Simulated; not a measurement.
# CH₂B (doublet): PBE, r2SCAN, PBE0, B3LYP over a scan of the scale of all distances, cc-pVDZ, part 2 of 3

Gaussian basis; cc-pVDZ, all electrons in the functionals.

## (17) r2SCAN, 2.401

The input, in.yaml:

```yaml
crystal:
  periodic: [false, false, false]
  atoms:
    - {symbol: B, position_ang: [0.000000, 0.000000, 1.984429]}
    - {symbol: C, position_ang: [0.000000, 0.000000, -1.333381]}
    - {symbol: H, position_ang: [0.000000, -2.221304, -2.697989]}
    - {symbol: H, position_ang: [0.000000, 2.221304, -2.697989]}
basis:
  gaussian: {orbitals: cc-pVDZ}
magnetization: {spin_polarized: true, initial_magnetization: 1}
hamiltonian: {xc: {name: r2SCAN}}
output: {forces: true}
```

Started as:

```sh
> dft run in.yaml --threads 1 --pin off --events-out ev --progress --plain --max-ram 2393MiB
```

What it wrote:

```text
Functional definition: r2SCAN
  name "r2SCAN"
  cite "Furness, Kaplan, Ning, Perdew & Sun, J. Phys. Chem. Lett. 11, 8208 (2020) doi:10.1021/acs.jpclett.0c02405"
  cite "Furness, Kaplan, Ning, Perdew & Sun, J. Phys. Chem. Lett. 11, 9248 (2020) doi:10.1021/acs.jpclett.0c03077"
  parent r2scan
  parameter k0 = 0.174
  parameter k1 = 0.065
  parameter a1 = 4.9479
  exchange = r2scan_x(k0 = k0, k1 = k1, a1 = a1)
  correlation = r2scan_c
450 factors; their error is unknown
mean field evaluation 1: about -1722.1674 eV, gradient 1.1e1 eV
mean field evaluation 2: about -1577.0027 eV, gradient 9.8e1 eV
mean field evaluation 4: about -1606.6076 eV, gradient 7.3e1 eV
mean field evaluation 8: about -1727.2047 eV, gradient 4.1e0 eV
mean field evaluation 16: about -1727.6805 eV, gradient 2.0e-5 eV
mean field evaluation 32: about -1727.4089 eV, gradient 2.2e-1 eV
mean field evaluation 64: about -1727.4915 eV, gradient 6.0e-5 eV
mean field evaluation 96: about -1727.4587 eV, gradient 1.5e-4 eV
mean field evaluation 128: about -1727.2099 eV, gradient 1.5e-1 eV
mean field evaluation 160: about -1727.1329 eV, gradient 3.8e-1 eV
mean field evaluation 192: about -1724.4760 eV, gradient 1.0e1 eV
mean field evaluation 224: about -1727.5468 eV, gradient 8.5e-1 eV
mean field evaluation 256: about -1727.5130 eV, gradient 6.9e-1 eV
mean field -1727.68045878 eV, -63.4910857962 hartree, gradient 9.8e-6 eV, S^2 2.456932; 20 other end points of the search recorded, 0 dependent functions left out
the calculation of the forces begins
reference -1727.68047340 eV, -63.4910863335 hartree; 7, 6 occupied and 31, 32 virtual orbitals, 450 factors
Total energy: -1727.68047340 eV, -63.4910863335 hartree
Atom 0 at     0.000000     0.000000     1.984429 Å, force     0.000000     0.000000    -0.693501 eV/Å
Atom 1 at     0.000000     0.000000    -1.333381 Å, force    -0.000000    -0.000000     0.101157 eV/Å
Atom 2 at     0.000000    -2.221304    -2.697989 Å, force     0.000000     0.407884     0.296172 eV/Å
Atom 3 at     0.000000     2.221304    -2.697989 Å, force     0.000000    -0.407884     0.296172 eV/Å
Dipole moment:     0.000000     0.000000     0.725506 e Å
```

Run time: 28 s. Hardware: 1 thread of Arm Neoverse V1, shared host.

From the report: ⟨S²⟩ of the determinant 2.457 (pure doublet: 0.75). The determinant is far from a pure spin state, so its energy mixes those of several spin states (harmless only where they are near-degenerate, as at dissociation).

From 1.000: +1232.5 kJ/mol.

## (18) PBE0, 0.878

The input, in.yaml:

```yaml
crystal:
  periodic: [false, false, false]
  atoms:
    - {symbol: B, position_ang: [0.000000, 0.000000, 0.725668]}
    - {symbol: C, position_ang: [0.000000, 0.000000, -0.487592]}
    - {symbol: H, position_ang: [0.000000, -0.812289, -0.986603]}
    - {symbol: H, position_ang: [0.000000, 0.812289, -0.986603]}
basis:
  gaussian: {orbitals: cc-pVDZ}
magnetization: {spin_polarized: true, initial_magnetization: 1}
hamiltonian: {xc: {name: PBE0}}
output: {orbitals: {seedname: orbitals}}
```

The command is unchanged.

What it wrote, shortened:

```text
Functional definition: PBE0
  name "PBE0"
  cite "Adamo & Barone, J. Chem. Phys. 110, 6158 (1999) doi:10.1063/1.478522"
  cite "Perdew, Burke & Ernzerhof, Phys. Rev. Lett. 77, 3865 (1996) doi:10.1103/PhysRevLett.77.3865"
  parent pbe
[...]
350 factors; integrals over basis functions are off by at most 6.2e-4 eV
[...]
mean field -1737.15594730 eV, -63.8393035766 hartree, gradient 6.6e-5 eV, S^2 0.758625; 0 other end points of the search recorded, 0 dependent functions left out
reference -1737.15596705 eV, -63.8393043023 hartree; 7, 6 occupied and 31, 32 virtual orbitals, 350 factors
Total energy: -1737.15596705 eV, -63.8393043023 hartree
```

Run time: 0.72 s. Hardware: 1 thread of Arm Neoverse V1, shared host.

From the report: ⟨S²⟩ of the determinant 0.759 (pure doublet: 0.75).

## (19) PBE0, 1.000

The input, in.yaml:

```yaml
crystal:
  periodic: [false, false, false]
  atoms:
    - {symbol: B, position_ang: [0.000000, 0.000000, 0.826501]}
    - {symbol: C, position_ang: [0.000000, 0.000000, -0.555344]}
    - {symbol: H, position_ang: [0.000000, -0.925158, -1.123694]}
    - {symbol: H, position_ang: [0.000000, 0.925158, -1.123694]}
basis:
  gaussian: {orbitals: cc-pVDZ}
magnetization: {spin_polarized: true, initial_magnetization: 1}
hamiltonian: {xc: {name: PBE0}}
output: {orbitals: {seedname: orbitals}}
```

The command is unchanged.

What it wrote, shortened:

```text
Functional definition: PBE0
  name "PBE0"
  cite "Adamo & Barone, J. Chem. Phys. 110, 6158 (1999) doi:10.1063/1.478522"
  cite "Perdew, Burke & Ernzerhof, Phys. Rev. Lett. 77, 3865 (1996) doi:10.1103/PhysRevLett.77.3865"
  parent pbe
[...]
350 factors; integrals over basis functions are off by at most 9.2e-4 eV
[...]
mean field -1739.15845148 eV, -63.9128942480 hartree, gradient 4.1e-5 eV, S^2 0.766997; 2 other end points of the search recorded, 0 dependent functions left out
reference -1739.15847160 eV, -63.9128949875 hartree; 7, 6 occupied and 31, 32 virtual orbitals, 350 factors
Total energy: -1739.15847160 eV, -63.9128949875 hartree
```

Run time: 0.87 s. Hardware: 1 thread of Arm Neoverse V1, shared host.

From the report: ⟨S²⟩ of the determinant 0.767 (pure doublet: 0.75).

## (20) PBE0, 1.119

The input, in.yaml:

```yaml
crystal:
  periodic: [false, false, false]
  atoms:
    - {symbol: B, position_ang: [0.000000, 0.000000, 0.924855]}
    - {symbol: C, position_ang: [0.000000, 0.000000, -0.621430]}
    - {symbol: H, position_ang: [0.000000, -1.035252, -1.257414]}
    - {symbol: H, position_ang: [0.000000, 1.035252, -1.257414]}
basis:
  gaussian: {orbitals: cc-pVDZ}
magnetization: {spin_polarized: true, initial_magnetization: 1}
hamiltonian: {xc: {name: PBE0}}
output: {orbitals: {seedname: orbitals}}
```

Same command.

What it wrote, shortened:

```text
Functional definition: PBE0
  name "PBE0"
  cite "Adamo & Barone, J. Chem. Phys. 110, 6158 (1999) doi:10.1063/1.478522"
  cite "Perdew, Burke & Ernzerhof, Phys. Rev. Lett. 77, 3865 (1996) doi:10.1103/PhysRevLett.77.3865"
  parent pbe
[...]
352 factors; integrals over basis functions are off by at most 1.5e-3 eV
[...]
mean field -1738.30370958 eV, -63.8814830627 hartree, gradient 5.6e-6 eV, S^2 0.791567; 4 other end points of the search recorded, 0 dependent functions left out
reference -1738.30373014 eV, -63.8814838180 hartree; 7, 6 occupied and 31, 32 virtual orbitals, 352 factors
Total energy: -1738.30373014 eV, -63.8814838180 hartree
```

Run time: 1.1 s. Hardware: 1 thread of Arm Neoverse V1, shared host.

From the report: ⟨S²⟩ of the determinant 0.792 (pure doublet: 0.75).

From 1.000: +82.5 kJ/mol.

## (21) PBE0, 1.277

The input, in.yaml:

```yaml
crystal:
  periodic: [false, false, false]
  atoms:
    - {symbol: B, position_ang: [0.000000, 0.000000, 1.055442]}
    - {symbol: C, position_ang: [0.000000, 0.000000, -0.709174]}
    - {symbol: H, position_ang: [0.000000, -1.181427, -1.434957]}
    - {symbol: H, position_ang: [0.000000, 1.181427, -1.434957]}
basis:
  gaussian: {orbitals: cc-pVDZ}
magnetization: {spin_polarized: true, initial_magnetization: 1}
hamiltonian: {xc: {name: PBE0}}
output: {orbitals: {seedname: orbitals}}
```

Launched as before.

What it wrote, shortened:

```text
Functional definition: PBE0
  name "PBE0"
  cite "Adamo & Barone, J. Chem. Phys. 110, 6158 (1999) doi:10.1063/1.478522"
  cite "Perdew, Burke & Ernzerhof, Phys. Rev. Lett. 77, 3865 (1996) doi:10.1103/PhysRevLett.77.3865"
  parent pbe
[...]
354 factors; integrals over basis functions are off by at most 9.7e-4 eV
[...]
mean field -1736.25508993 eV, -63.8061976789 hartree, gradient 2.3e-6 eV, S^2 0.757262; 2 other end points of the search recorded, 0 dependent functions left out
reference -1736.25510911 eV, -63.8061983837 hartree; 7, 6 occupied and 31, 32 virtual orbitals, 354 factors
Total energy: -1736.25510911 eV, -63.8061983837 hartree
```

It took 1.1 s on 1 thread of Arm Neoverse V1, shared host.

From the report: ⟨S²⟩ of the determinant 0.757 (pure doublet: 0.75).

From 1.000: +280.1 kJ/mol.

## (22) PBE0, 1.481

The input, in.yaml:

```yaml
crystal:
  periodic: [false, false, false]
  atoms:
    - {symbol: B, position_ang: [0.000000, 0.000000, 1.224048]}
    - {symbol: C, position_ang: [0.000000, 0.000000, -0.822464]}
    - {symbol: H, position_ang: [0.000000, -1.370159, -1.664191]}
    - {symbol: H, position_ang: [0.000000, 1.370159, -1.664191]}
basis:
  gaussian: {orbitals: cc-pVDZ}
magnetization: {spin_polarized: true, initial_magnetization: 1}
hamiltonian: {xc: {name: PBE0}}
output: {orbitals: {seedname: orbitals}}
```

Same command.

What it wrote, shortened:

```text
Functional definition: PBE0
  name "PBE0"
  cite "Adamo & Barone, J. Chem. Phys. 110, 6158 (1999) doi:10.1063/1.478522"
  cite "Perdew, Burke & Ernzerhof, Phys. Rev. Lett. 77, 3865 (1996) doi:10.1103/PhysRevLett.77.3865"
  parent pbe
[...]
358 factors; integrals over basis functions are off by at most 1.3e-3 eV
[...]
mean field -1733.14527982 eV, -63.6919142655 hartree, gradient 1.9e-5 eV, S^2 0.764473; 2 other end points of the search recorded, 0 dependent functions left out
reference -1733.14530052 eV, -63.6919150261 hartree; 7, 6 occupied and 31, 32 virtual orbitals, 358 factors
Total energy: -1733.14530052 eV, -63.6919150261 hartree
```

It took 0.99 s on 1 thread of Arm Neoverse V1, shared host.

From the report: ⟨S²⟩ of the determinant 0.764 (pure doublet: 0.75).

From 1.000: +580.2 kJ/mol.

## (23) PBE0, 1.747

The input, in.yaml:

```yaml
crystal:
  periodic: [false, false, false]
  atoms:
    - {symbol: B, position_ang: [0.000000, 0.000000, 1.443897]}
    - {symbol: C, position_ang: [0.000000, 0.000000, -0.970186]}
    - {symbol: H, position_ang: [0.000000, -1.616251, -1.963093]}
    - {symbol: H, position_ang: [0.000000, 1.616251, -1.963093]}
basis:
  gaussian: {orbitals: cc-pVDZ}
magnetization: {spin_polarized: true, initial_magnetization: 1}
hamiltonian: {xc: {name: PBE0}}
output: {forces: true, orbitals: {seedname: orbitals}}
```

Same command.

What it wrote:

```text
Functional definition: PBE0
  name "PBE0"
  cite "Adamo & Barone, J. Chem. Phys. 110, 6158 (1999) doi:10.1063/1.478522"
  cite "Perdew, Burke & Ernzerhof, Phys. Rev. Lett. 77, 3865 (1996) doi:10.1103/PhysRevLett.77.3865"
  parent pbe
  parameter a = 0.25
  parameter kappa = 0.804
  parameter beta = 0.06672455060314922
  exchange = (1 - a)*pbe_x(kappa = kappa, mu = beta*pi^2/3) + a*exact_x
  correlation = pbe_c(beta = beta)
356 factors; integrals over basis functions are off by at most 1.1e-3 eV
mean field evaluation 1: about -1727.3784 eV, gradient 1.5e1 eV
mean field evaluation 2: about -1683.8764 eV, gradient 7.4e1 eV
mean field evaluation 4: about -1729.1816 eV, gradient 4.5e0 eV
mean field evaluation 8: about -1729.4818 eV, gradient 2.2e-1 eV
mean field evaluation 16: about -1729.5139 eV, gradient 3.8e-2 eV
mean field evaluation 32: about -1728.7874 eV, gradient 3.9e0 eV
mean field -1729.51394502 eV, -63.5584651729 hartree, gradient 8.8e-6 eV, S^2 1.054377; 4 other end points of the search recorded, 0 dependent functions left out
the calculation of the forces begins
reference -1729.51397135 eV, -63.5584661405 hartree; 7, 6 occupied and 31, 32 virtual orbitals, 356 factors
Total energy: -1729.51397135 eV, -63.5584661405 hartree
Atom 0 at     0.000000     0.000000     1.443897 Å, force    -0.000000     0.000000    -3.004022 eV/Å
Atom 1 at     0.000000     0.000000    -0.970186 Å, force     0.000000    -0.000000    -0.155758 eV/Å
Atom 2 at     0.000000    -1.616251    -1.963093 Å, force    -0.000000     2.823727     1.579890 eV/Å
Atom 3 at     0.000000     1.616251    -1.963093 Å, force    -0.000000    -2.823727     1.579890 eV/Å
Dipole moment:    -0.000000    -0.000000     0.476598 e Å
```

Run time: 1.5 s. Hardware: 1 thread of Arm Neoverse V1, shared host.

From the report: ⟨S²⟩ of the determinant 1.054 (pure doublet: 0.75).

From 1.000: +930.6 kJ/mol.

The fields below are evaluated on a grid from the run's orbitals.

Frontier orbitals at PBE0/cc-pVDZ (alpha spin), with the share of their density that lies nearest to each atom:

```
orbital  energy (eV)           lies on
   HOMO        -6.61  C2 81 %; B1 14 %
   LUMO        -3.39           B1 93 %
```

ELF in a plane through or near 4 of the atoms.

Ten even steps from ' ' (0.00) to '@' (1.00):
```
                                                        
                                                        
                  ..----..                              
              ..**%%@@@@%%**..                          
            ..**@@@@@@@@@@@@::                          
            ++@@@@@@@@@@@@@@::            ....          
            **@@@@@@@@@@@@%%::..      ..==******::      
            ==%%@@@@@@@@%%##==--....--==##@@@@@@##==    
              ::++####%%%%######====##**##@@@@@@@@##..  
                  ..==**==  ==%%######::..++@@@@@@@@--  
                  ..==**==::==%%######::--++@@@@@@@@--  
              ::++####%%%%%%####++==####%%@@@@@@@@##..  
            ==%%@@@@@@@@%%**==--....--==##@@@@@@##==    
            **@@@@@@@@@@@@%%::..      ..==****++::      
            ++@@@@@@@@@@@@@@::            ....          
            ..##@@@@@@@@@@@@::                          
              ..##@@@@@@%%**                            
                  ..----..                              
                                                        
                                                        
```
The map spans 9.8 Å across and 8.4 Å up, centred on the molecule. Atoms in the plane (x, y in Å): B1 (2.3, 0.0), C2 (-0.1, 0.0), H3 (-1.1, -1.6), H4 (-1.1, 1.6).

log10 of the density (e/Å³) in the same plane.

Ten even steps from ' ' (-4.0) to '@' (0.5):
```
                                                        
                ............                            
              ..::::----::::....                        
            ::::--========----::..                      
          ..::--++++****++++==--::::....::::....        
          ::--==++**####****++==--------------::::..    
        ..::--==**##%%%%##**++++========++++====--::..  
          ::--==****%%%%####****++++**********++==--::..
          ..--==++**####%%%%%%####**##########**++==--::
          ..::--==++####%%@@@@%%####%%%%@@%%####++==--::
          ..::--==++####%%@@@@%%####%%%%@@%%####++==--::
          ..--==++**####%%%%%%####**##########**++==--::
          ::--==****##%%####****++++********++++==--::..
        ..::--==**##%%%%##**++++========++++====--::..  
          ::--==++**######**++==--------------::::..    
          ..::--++++****++++==--::......::......        
            ::::--========----::..                      
              ..::::----::::....                        
                ............                            
                                                        
```
The map spans 9.8 Å across and 8.4 Å up, centred on the molecule. Atoms in the plane (x, y in Å): B1 (2.3, 0.0), C2 (-0.1, 0.0), H3 (-1.1, -1.6), H4 (-1.1, 1.6).

On the surface of density 0.002 e/bohr³ the electrostatic potential runs from -0.90 to 1.72 V.

The spin density lies nearest to C2 55 %; H3, H4 about 15 % each (beta excess); B1 14 %.

## (24) PBE0, 2.039

The input, in.yaml:

```yaml
crystal:
  periodic: [false, false, false]
  atoms:
    - {symbol: B, position_ang: [0.000000, 0.000000, 1.685236]}
    - {symbol: C, position_ang: [0.000000, 0.000000, -1.132346]}
    - {symbol: H, position_ang: [0.000000, -1.886397, -2.291212]}
    - {symbol: H, position_ang: [0.000000, 1.886397, -2.291212]}
basis:
  gaussian: {orbitals: cc-pVDZ}
magnetization: {spin_polarized: true, initial_magnetization: 1}
hamiltonian: {xc: {name: PBE0}}
output: {orbitals: {seedname: orbitals}}
```

Same command.

What it wrote, shortened:

```text
Functional definition: PBE0
  name "PBE0"
  cite "Adamo & Barone, J. Chem. Phys. 110, 6158 (1999) doi:10.1063/1.478522"
  cite "Perdew, Burke & Ernzerhof, Phys. Rev. Lett. 77, 3865 (1996) doi:10.1103/PhysRevLett.77.3865"
  parent pbe
[...]
350 factors; integrals over basis functions are off by at most 1.0e-3 eV
[...]
mean field -1727.29084311 eV, -63.4767676845 hartree, gradient 1.4e-5 eV, S^2 2.104505; 16 other end points of the search recorded, 0 dependent functions left out
reference -1727.29087474 eV, -63.4767688469 hartree; 7, 6 occupied and 31, 32 virtual orbitals, 350 factors
Total energy: -1727.29087474 eV, -63.4767688469 hartree
```

Run time: 7 s. Hardware: 1 thread of Arm Neoverse V1, shared host.

From the report: ⟨S²⟩ of the determinant 2.105 (pure doublet: 0.75). The determinant is far from a pure spin state, so its energy mixes those of several spin states (harmless only where they are near-degenerate, as at dissociation).

From 1.000: +1145.0 kJ/mol.

## (25) PBE0, 2.401

The input, in.yaml:

```yaml
crystal:
  periodic: [false, false, false]
  atoms:
    - {symbol: B, position_ang: [0.000000, 0.000000, 1.984429]}
    - {symbol: C, position_ang: [0.000000, 0.000000, -1.333381]}
    - {symbol: H, position_ang: [0.000000, -2.221304, -2.697989]}
    - {symbol: H, position_ang: [0.000000, 2.221304, -2.697989]}
basis:
  gaussian: {orbitals: cc-pVDZ}
magnetization: {spin_polarized: true, initial_magnetization: 1}
hamiltonian: {xc: {name: PBE0}}
output: {forces: true, orbitals: {seedname: orbitals}}
```

Same command.

What it wrote:

```text
Functional definition: PBE0
  name "PBE0"
  cite "Adamo & Barone, J. Chem. Phys. 110, 6158 (1999) doi:10.1063/1.478522"
  cite "Perdew, Burke & Ernzerhof, Phys. Rev. Lett. 77, 3865 (1996) doi:10.1103/PhysRevLett.77.3865"
  parent pbe
  parameter a = 0.25
  parameter kappa = 0.804
  parameter beta = 0.06672455060314922
  exchange = (1 - a)*pbe_x(kappa = kappa, mu = beta*pi^2/3) + a*exact_x
  correlation = pbe_c(beta = beta)
354 factors; integrals over basis functions are off by at most 4.2e-4 eV
mean field evaluation 1: about -1720.4486 eV, gradient 1.1e1 eV
mean field evaluation 2: about -1594.3850 eV, gradient 7.7e1 eV
mean field evaluation 4: about -1655.1197 eV, gradient 6.0e1 eV
mean field evaluation 8: about -1726.1847 eV, gradient 1.3e0 eV
mean field evaluation 16: about -1726.2324 eV, gradient 8.3e-6 eV
mean field evaluation 32: about -1726.0279 eV, gradient 7.0e-3 eV
mean field evaluation 64: about -1726.0503 eV, gradient 6.1e-2 eV
mean field evaluation 96: about -1726.0733 eV, gradient 3.5e-1 eV
mean field evaluation 128: about -1725.7754 eV, gradient 2.3e-1 eV
mean field evaluation 160: about -1726.2144 eV, gradient 9.8e-1 eV
mean field -1726.23242446 eV, -63.4378715166 hartree, gradient 6.5e-7 eV, S^2 2.560291; 16 other end points of the search recorded, 0 dependent functions left out
the calculation of the forces begins
reference -1726.23245989 eV, -63.4378728187 hartree; 7, 6 occupied and 31, 32 virtual orbitals, 354 factors
Total energy: -1726.23245989 eV, -63.4378728187 hartree
Atom 0 at     0.000000     0.000000     1.984429 Å, force    -0.000000     0.000000    -0.617063 eV/Å
Atom 1 at     0.000000     0.000000    -1.333381 Å, force    -0.000000     0.000000     0.186488 eV/Å
Atom 2 at     0.000000    -2.221304    -2.697989 Å, force     0.000000     0.289525     0.215287 eV/Å
Atom 3 at     0.000000     2.221304    -2.697989 Å, force     0.000000    -0.289525     0.215287 eV/Å
Dipole moment:     0.000000     0.000000     0.550839 e Å
```

Wall time 9 s (1 thread of Arm Neoverse V1, shared host).

From the report: ⟨S²⟩ of the determinant 2.560 (pure doublet: 0.75). The determinant is far from a pure spin state, so its energy mixes those of several spin states (harmless only where they are near-degenerate, as at dissociation).

From 1.000: +1247.2 kJ/mol.

## (26) B3LYP, 0.878

The input, in.yaml:

```yaml
crystal:
  periodic: [false, false, false]
  atoms:
    - {symbol: B, position_ang: [0.000000, 0.000000, 0.725668]}
    - {symbol: C, position_ang: [0.000000, 0.000000, -0.487592]}
    - {symbol: H, position_ang: [0.000000, -0.812289, -0.986603]}
    - {symbol: H, position_ang: [0.000000, 0.812289, -0.986603]}
basis:
  gaussian: {orbitals: cc-pVDZ}
magnetization: {spin_polarized: true, initial_magnetization: 1}
hamiltonian: {xc: {name: B3LYP}}
```

Launched as before.

What it wrote, shortened:

```text
Functional definition: B3LYP
  name "B3LYP"
  cite "Stephens, Devlin, Chabalowski & Frisch, J. Phys. Chem. 98, 11623 (1994) doi:10.1021/j100096a001"
  cite "Becke, Phys. Rev. A 38, 3098 (1988) doi:10.1103/PhysRevA.38.3098"
  cite "Lee, Yang & Parr, Phys. Rev. B 37, 785 (1988) doi:10.1103/PhysRevB.37.785"
  cite "Vosko, Wilk & Nusair, Can. J. Phys. 58, 1200 (1980) doi:10.1139/p80-159"
[...]
350 factors; integrals over basis functions are off by at most 6.2e-4 eV
[...]
mean field -1739.68073242 eV, -63.9320877186 hartree, gradient 5.3e-6 eV, S^2 0.755153; 0 other end points of the search recorded, 0 dependent functions left out
reference -1739.68090194 eV, -63.9320939484 hartree; 7, 6 occupied and 31, 32 virtual orbitals, 350 factors
Total energy: -1739.68090194 eV, -63.9320939484 hartree
```

Run time: 0.78 s. Hardware: 1 thread of Arm Neoverse V1, shared host.

From the report: ⟨S²⟩ of the determinant 0.755 (pure doublet: 0.75).

## (27) B3LYP, 1.000

The input, in.yaml:

```yaml
crystal:
  periodic: [false, false, false]
  atoms:
    - {symbol: B, position_ang: [0.000000, 0.000000, 0.826501]}
    - {symbol: C, position_ang: [0.000000, 0.000000, -0.555344]}
    - {symbol: H, position_ang: [0.000000, -0.925158, -1.123694]}
    - {symbol: H, position_ang: [0.000000, 0.925158, -1.123694]}
basis:
  gaussian: {orbitals: cc-pVDZ}
magnetization: {spin_polarized: true, initial_magnetization: 1}
hamiltonian: {xc: {name: B3LYP}}
```

Same command.

What it wrote, shortened:

```text
Functional definition: B3LYP
  name "B3LYP"
  cite "Stephens, Devlin, Chabalowski & Frisch, J. Phys. Chem. 98, 11623 (1994) doi:10.1021/j100096a001"
  cite "Becke, Phys. Rev. A 38, 3098 (1988) doi:10.1103/PhysRevA.38.3098"
  cite "Lee, Yang & Parr, Phys. Rev. B 37, 785 (1988) doi:10.1103/PhysRevB.37.785"
  cite "Vosko, Wilk & Nusair, Can. J. Phys. 58, 1200 (1980) doi:10.1139/p80-159"
[...]
350 factors; integrals over basis functions are off by at most 9.2e-4 eV
[...]
mean field -1741.67776946 eV, -64.0054774760 hartree, gradient 2.7e-5 eV, S^2 0.759597; 1 other end points of the search recorded, 0 dependent functions left out
reference -1741.67794414 eV, -64.0054838953 hartree; 7, 6 occupied and 31, 32 virtual orbitals, 350 factors
Total energy: -1741.67794414 eV, -64.0054838953 hartree
```

Wall time 0.78 s (1 thread of Arm Neoverse V1, shared host).

From the report: ⟨S²⟩ of the determinant 0.760 (pure doublet: 0.75).

[end of part 2 of 3]
